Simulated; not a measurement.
With plane-wave PAW PBE, KBr in the rock salt structure (Fm-3m) relaxes to a = 6.706 Å. K has 6 nearest neighbours from 3.35 Å (octahedral); Br has 6 nearest neighbours from 3.35 Å (octahedral). Its formation energy from the elements is -1.77 eV/atom, with no fitted shifts.

It is gapped at this level: 4.31 eV (direct). The valence maximum lies at Γ and the conduction minimum at Γ. The screened hybrid HSE06 puts the gap at 5.47 eV. Gap from PBE with spin–orbit coupling: 4.15 eV. The electron mass is 0.39 mₑ (isotropic).

An equation-of-state fit gives a bulk modulus of 13.5 GPa. The relaxed-ion elastic constants in GPa are C11 = 30.3, C12 = 5.1, C44 = 5.2. The elastic constants imply a Debye temperature near 167 K. Perturbation theory gives ε∞ = 2.50. Letting the ions move raises it to ε0 = 5.69. Born charges are K +1.14, Br -1.14 e. The phonon dispersion is stable (no imaginary branch). Without the LO–TO term the highest mode at Γ lies at 100 cm^-1. Bader charges are K +0.83, Br -0.83 e.

Measured, for comparison: gap (eV) 7.40 [temperature not stated; as given in arXiv:cond-mat/9809176] against 4.31 (4.15 with spin–orbit coupling); HSE06 5.47; a (Å) 6.541 [0 K or low temperature; as given in Klaus Doll, Hermann Stoll, Physical review. B, Condensed matter (1998), arXiv:cond-mat/9801031] against 6.706; B₀ (GPa) 17.9 [0 K or low temperature; 0 K; as given in Klaus Doll, Hermann Stoll, Physical review. B, Condensed matter (1998), arXiv:cond-mat/9801031] against 13.5. The calculation is for a static lattice.

Symmetry was held in the PBE relaxation. The references are the lowest solids computed at this level, not always the standard phases. Scalar-relativistic: spin–orbit coupling is off unless named, which matters more the heavier the elements.

Potentials: the later of the program's two PAW sets.
